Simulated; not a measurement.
# The cluster ReO₂ (doublet): single points with varied inputs, part 2 of 2

Gaussian basis; the settings change from run to run. Earlier steps stand in the parts before.

## 8. PBE/def2-SVPD

This run has atoms shaken by 0.15 Å, the search for lower states set to off.

in.yaml reads:

```yaml
crystal:
  periodic: [false, false, false]
  atoms:
    - {symbol: Re, position_ang: [0.179161, 0.461370, -0.396529]}
    - {symbol: O, position_ang: [1.044475, -0.671527, 0.223750]}
    - {symbol: O, position_ang: [-1.212475, 0.033001, 0.159181]}
basis:
  gaussian: {orbitals: def2-SVPD}
magnetization: {spin_polarized: true, initial_magnetization: 1}
hamiltonian: {xc: {name: PBE}}
scf: {lower_state_search: off}
```

Started as:

```console
> dft run in.yaml --threads 2 --pin off --events-out ev --progress --plain --max-ram 4352MiB
```

Standard output (excerpt; [...] marks lines left out):

```text
Functional definition: PBE
  name "PBE"
  cite "Perdew, Burke & Ernzerhof, Phys. Rev. Lett. 77, 3865 (1996) doi:10.1103/PhysRevLett.77.3865"
  parent pbe
[...]
682 factors; their error is unknown
[...]
mean field -6216.83046996 eV, -228.4643058521 hartree, gradient 2.2e-6 eV, S^2 0.769818; 0 other end points of the search recorded, 0 dependent functions left out
reference -6216.83050715 eV, -228.4643072188 hartree; 16, 15 occupied and 65, 66 virtual orbitals, 682 factors
Total energy: -6216.83050715 eV, -228.4643072188 hartree
Checks for a lower state left out: stability, starts, cluster_reference, orbital_swaps, neighbouring_geometries, increment
```

Run time: 0.8 s. Hardware: 2 threads of Intel Xeon Platinum 8375C at 2.90GHz, shared host.

⟨S²⟩ 0.770.

## 9. r2SCANh/def2-TZVP

in.yaml reads:

```yaml
crystal:
  periodic: [false, false, false]
  atoms:
    - {symbol: Re, position_ang: [0.154585, 0.320081, -0.475001]}
    - {symbol: O, position_ang: [1.249623, -0.665440, 0.328769]}
    - {symbol: O, position_ang: [-1.404208, 0.345359, 0.146233]}
basis:
  gaussian: {orbitals: def2-TZVP}
magnetization: {spin_polarized: true, initial_magnetization: 1}
hamiltonian: {xc: {name: r2SCANh}}
scf: {omitted_lower_state_checks: [starts]}
output: {forces: true}
```

The command is unchanged.

Standard output (excerpt; [...] marks lines left out):

```text
Functional definition: r2SCANh
  name "r2SCANh"
  cite "Bursch, Neugebauer, Ehlert & Grimme, J. Chem. Phys. 156, 134105 (2022) doi:10.1063/5.0086040"
  cite "Furness, Kaplan, Ning, Perdew & Sun, J. Phys. Chem. Lett. 11, 8208 (2020) doi:10.1021/acs.jpclett.0c02405"
  cite "Furness, Kaplan, Ning, Perdew & Sun, J. Phys. Chem. Lett. 11, 9248 (2020) doi:10.1021/acs.jpclett.0c03077"
  parent r2scan
[...]
644 factors; their error is unknown
[...]
mean field -6224.01191239 eV, -228.7282189935 hartree, gradient 7.8e-6 eV, S^2 1.287636; 0 other end points of the search recorded, 0 dependent functions left out
[...]
reference -6224.01192744 eV, -228.7282195467 hartree; 16, 15 occupied and 86, 87 virtual orbitals, 644 factors
Total energy: -6224.01192744 eV, -228.7282195467 hartree
Atom 0 at     0.154585     0.320081    -0.475001 Å, force     0.058622     0.121381    -0.180130 eV/Å
Atom 1 at     1.249623    -0.665440     0.328769 Å, force     0.263276    -0.172132     0.110190 eV/Å
Atom 2 at    -1.404208     0.345359     0.146233 Å, force    -0.321898     0.050751     0.069940 eV/Å
Dipole moment:     0.138771     0.287338    -0.426410 e Å
Checks for a lower state left out: starts
```

Wall time 7 s (2 threads of Intel Xeon Platinum 8375C at 2.90GHz, shared host).

Largest force 0.333 eV/Å, dipole 2.56 D, ⟨S²⟩ 1.288. The spin excess of 0.54 shows a contaminated determinant.

## 10. B3LYP5/def2-mTZVP

Set apart from the defaults: restricted open-shell orbitals, the search for lower states set to off.

in.yaml reads:

```yaml
crystal:
  periodic: [false, false, false]
  atoms:
    - {symbol: Re, position_ang: [0.154585, 0.320081, -0.475001]}
    - {symbol: O, position_ang: [1.249623, -0.665440, 0.328769]}
    - {symbol: O, position_ang: [-1.404208, 0.345359, 0.146233]}
basis:
  gaussian: {orbitals: def2-mTZVP}
magnetization: {spin_polarized: false, initial_magnetization: 1}
hamiltonian: {xc: {name: B3LYP5}}
scf: {lower_state_search: off}
output: {forces: true}
```

The command is unchanged.

Standard output (excerpt; [...] marks lines left out):

```text
Functional definition: B3LYP5
  name "B3LYP5"
  cite "Stephens, Devlin, Chabalowski & Frisch, J. Phys. Chem. 98, 11623 (1994) doi:10.1021/j100096a001"
  cite "Becke, Phys. Rev. A 38, 3098 (1988) doi:10.1103/PhysRevA.38.3098"
  cite "Lee, Yang & Parr, Phys. Rev. B 37, 785 (1988) doi:10.1103/PhysRevB.37.785"
  cite "Vosko, Wilk & Nusair, Can. J. Phys. 58, 1200 (1980) doi:10.1139/p80-159"
[...]
674 factors; their error is unknown
[...]
mean field -6222.44293168 eV, -228.6705600159 hartree, gradient 1.6e-6 eV, S^2 0.750000; 0 other end points of the search recorded, 0 dependent functions left out
[...]
reference -6222.44313316 eV, -228.6705674202 hartree; 16, 15 occupied and 68, 69 virtual orbitals, 674 factors
Total energy: -6222.44313316 eV, -228.6705674202 hartree
Atom 0 at     0.154585     0.320081    -0.475001 Å, force     0.420354     0.870378    -1.291645 eV/Å
Atom 1 at     1.249623    -0.665440     0.328769 Å, force     0.369068    -0.655814     0.685664 eV/Å
Atom 2 at    -1.404208     0.345359     0.146233 Å, force    -0.789422    -0.214565     0.605981 eV/Å
Dipole moment:     0.155958     0.322923    -0.479219 e Å
Checks for a lower state left out: stability, starts, cluster_reference, orbital_swaps, neighbouring_geometries, increment
```

Run time: 1.2 s. Hardware: 2 threads of Intel Xeon Platinum 8375C at 2.90GHz, shared host.

Largest force 1.613 eV/Å, dipole 2.87 D.

## 11. wB97/def2-SVP

Set apart from the defaults: high accuracy.

in.yaml reads:

```yaml
crystal:
  periodic: [false, false, false]
  atoms:
    - {symbol: Re, position_ang: [0.154585, 0.320081, -0.475001]}
    - {symbol: O, position_ang: [1.249623, -0.665440, 0.328769]}
    - {symbol: O, position_ang: [-1.404208, 0.345359, 0.146233]}
basis:
  gaussian: {orbitals: def2-SVP}
magnetization: {spin_polarized: true, initial_magnetization: 1}
hamiltonian: {xc: {name: wB97}}
accuracy: high
```

Launched as before.

Standard output (excerpt; [...] marks lines left out):

```text
Functional definition: wB97
  name "wB97"
  cite "Chai & Head-Gordon, J. Chem. Phys. 128, 084106 (2008) doi:10.1063/1.2834918"
  cite "Becke, J. Chem. Phys. 107, 8554 (1997) doi:10.1063/1.475007"
[...]
  # The coefficients of nought are those of the uniform gas.
[...]
      + integral(e_c_pw_opposite_spin*poly(b97_u_opposite, 1, cos1, cos2, cos3, cos4))
1243 factors; integrals over basis functions are off by at most 2.9e-9 eV
376 factors; integrals over basis functions are off by at most 1.8e-9 eV
[...]
mean field -6218.86876364 eV, -228.5392117630 hartree, gradient 2.0e-8 eV, S^2 0.839156; 4 other end points of the search recorded, 0 dependent functions left out
reference -6218.86876286 eV, -228.5392117346 hartree; 16, 15 occupied and 44, 45 virtual orbitals, 1243 factors
Total energy: -6218.86876286 eV, -228.5392117346 hartree
```

Run time: 22 s. Hardware: 2 threads of Intel Xeon Platinum 8375C at 2.90GHz, shared host; peak memory 0.63 GiB.

⟨S²⟩ 0.839.

## 12. BCCD(T)/def2-mTZVP

Set apart from the defaults: charge -1, multiplicity 1, atoms shaken by 0.08 Å.

in.yaml reads:

```yaml
crystal:
  periodic: [false, false, false]
  atoms:
    - {symbol: Re, position_ang: [0.258505, 0.265944, -0.587695]}
    - {symbol: O, position_ang: [1.334906, -0.610903, 0.204964]}
    - {symbol: O, position_ang: [-1.403155, 0.348789, 0.121344]}
basis:
  gaussian: {orbitals: def2-mTZVP}
total_charge: -1
hamiltonian: {xc: {name: HF}}
correlation: {method: bccd_t}
scf: {omitted_lower_state_checks: [starts]}
```

The command is unchanged.

Standard output (excerpt; [...] marks lines left out):

```text
Functional definition: HF
  name "HF"
  cite "Fock, Z. Phys. 61, 126 (1930) doi:10.1007/BF01340294"
  parent pbe
[...]
827 factors; integrals over basis functions are off by at most 4.6e-4 eV
[...]
mean field -6183.45862908 eV, -227.2379133199 hartree, gradient 1.9e-6 eV, S^2 0.000000; 1 other end points of the search recorded, 0 dependent functions left out; unrestricted orbitals would lower it
determinant -6183.45862908 eV, -227.2379133199 hartree, with singles and doubles -6203.18478601 eV, -227.9628362163 hartree
determinant -6183.10705231 eV, -227.2249931119 hartree, with singles and doubles -6202.87043877 eV, -227.9512841680 hartree
determinant -6183.45862908 eV, -227.2379133199 hartree, with singles and doubles -6203.18657685 eV, -227.9629020282 hartree
determinant -6183.10705231 eV, -227.2249931119 hartree, with singles and doubles -6202.87680122 eV, -227.9515179840 hartree
2 core orbitals not correlated: weight in the atoms' cores, before any rotation towards them, 1.000 or more for the frozen orbitals, at most 0.000 for the correlated occupied ones
reference -6183.45862908 eV, -227.2379133199 hartree; 14, 14 occupied and 68, 68 virtual orbitals, 827 factors
second order -21.06947590 eV of doubles, -0.00000000 eV of singles
cycle   1  -19.45788828 eV  change    2.7e-1 eV  update   4.9e-2
[...]
cycle  12  -19.57900713 eV  change   -4.5e-6 eV  update   2.2e-5
perturbative correction -1.44387926 eV, -0.0530615842 hartree
Total energy: -6204.48151547 eV, -228.0104901450 hartree
Checks for a lower state left out: starts
```

Run time: 15 s. Hardware: 2 threads of Intel Xeon Platinum 8375C at 2.90GHz, shared host.

## 13. All runs side by side

```
              level  charge  multiplicity  geometry  functions  energy (eV)   time
rPW86-PBE/def2-TZVP       0             2    shaken        102    -6237.965   29 s
   B3LYP5/def2-SVPD       0             2   relaxed         81    -6220.891  1.8 s
   BCCD(T)/def2-SVP       0             2   relaxed         60    -6198.591   34 s
     SVWN5/def2-SVP       0             2    shaken         60    -6188.966  0.8 s
  r2SCAN50/def2-SVP      -1             1   relaxed         60    -6215.744   31 s
      PBE0/def2-SVP       1             1    shaken         60    -6204.496  0.9 s
      PBE/def2-SVPD       0             2    shaken         81    -6216.831  0.8 s
  r2SCANh/def2-TZVP       0             2   relaxed        102    -6224.012    7 s
  B3LYP5/def2-mTZVP       0             2   relaxed         84    -6222.443  1.2 s
      wB97/def2-SVP       0             2   relaxed         60    -6218.869   22 s
 BCCD(T)/def2-mTZVP      -1             1    shaken         84    -6204.482   15 s
```

## 14. Outcome

The summary covers parts 1 to 2.

```
                                         quantity                   value
                                             runs                      11
                                         quickest   SVWN5/def2-SVP, 0.8 s
                                          slowest  BCCD(T)/def2-SVP, 34 s
spread of total energies, same state and geometry                 25.4 eV
                  dipole, same state and geometry          2.56 to 2.87 D
```

In words: Run time spans a factor of 43, from SVWN5/def2-SVP to BCCD(T)/def2-SVP. The jobs differ in tasks and options as well as level. The totals spread over 25 eV; they can't be compared across methods or bases. Some of these runs are scalar-relativistic and others not, which shifts the totals of all-electron atoms past neon by eV; core potentials, where a basis has them, take the core out of the total altogether. At the PBE0-D4/def2-TZVP geometry and in the same state, runs without warnings or point charges leave forces up to 1.61 eV/Å (B3LYP5/def2-mTZVP), against 3.1 eV/Å where the atoms were moved.
